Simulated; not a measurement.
Ge (diamond): measured values beside static-lattice DFT from the program (plane waves, PAW), each functional on its own relaxed cell.

Basis and source of the measured values:
- a, V: static lattice; 0 K; static lattice: zero-point anharmonic expansion removed; as given in Daniel Mejia-Rodriguez, S. B. Trickey, Physical review. B. (2018), arXiv:1807.09216
- B₀: static lattice; 0 K; low-temperature value with the zero-point effect removed; as given in arXiv:2110.11888
- gap: static lattice; measured zero-point renormalisation of 52 meV added back; as given in Anna Miglio, Véronique Brousseau-Couture, Emile Godbout et al., npj Computational Materials (2020), arXiv:2011.12765
- K_Hill, G_Hill: temperature not stated; as given in Cormac Toher, Corey Oses, Jose J. Plata et al., Physical Review Materials (2017), arXiv:1611.05714
- C11, C12, C44: 0 K or low temperature; as given in arXiv:2110.11888

| quantity | measured | LDA | PBE | PBEsol | r²SCAN |
|---|---|---|---|---|---|
| a (Å) | 5.644 | 5.621 | 5.762 | 5.675 | … |
| V (Å³/atom) | 22.47 | 22.20 | 23.91 | 22.85 | … |
| B₀ (GPa) | 77.3 | 71.7 | 58.5 | 67.1 | … |
| gap (eV) | 0.79 | 0.00 | 0.00 | 0.00 | … |
| K_Hill (GPa) | 75.8 | 71.8 | – | 67.2 | … |
| G_Hill (GPa) | 55.3 | 50.2 | – | 47.4 | … |
| C11 (GPa) | 131 | 121 | – | 114 | … |
| C12 (GPa) | 49.0 | 47.1 | – | 43.8 | … |
| C44 (GPa) | 68.0 | 61.6 | – | 58.0 | … |

### Question
Complete the blanks.

### Answer

- a (Å), r²SCAN: 5.672
- V (Å³/atom), r²SCAN: 22.81
- B₀ (GPa), r²SCAN: 71.0
- gap (eV), r²SCAN: 0.37
- K_Hill (GPa), r²SCAN: 72.0
- G_Hill (GPa), r²SCAN: 55.8
- C11 (GPa), r²SCAN: 128
- C12 (GPa), r²SCAN: 44.2
- C44 (GPa), r²SCAN: 67.7

Errors where the measurement is reduced to the static lattice: a: LDA -0.4 %, PBE 2.1 %, PBEsol 0.6 %, r²SCAN 0.5 %; V: LDA -1.2 %, PBE 6.4 %, PBEsol 1.7 %, r²SCAN 1.5 %; B₀: LDA -7.2 %, PBE -24.3 %, PBEsol -13.1 %, r²SCAN -8.1 %; gap: LDA -100.0 %, PBE -100.0 %, PBEsol -100.0 %, r²SCAN -53.4 %.

Where the basis is not the static lattice, differences also hold thermal and zero-point effects, which the calculations leave out.

All cells were relaxed under the symmetry of their starts (and spin orders); stability against distortions was not tested throughout. Spin–orbit coupling is left out wherever it is not named.

Potentials: the earlier of the program's two PAW sets. The files were generated under PBE; for other functionals the program regenerates the frozen cores, and for LDA and PBEsol the local potential too.

The program is a plane-wave DFT code.
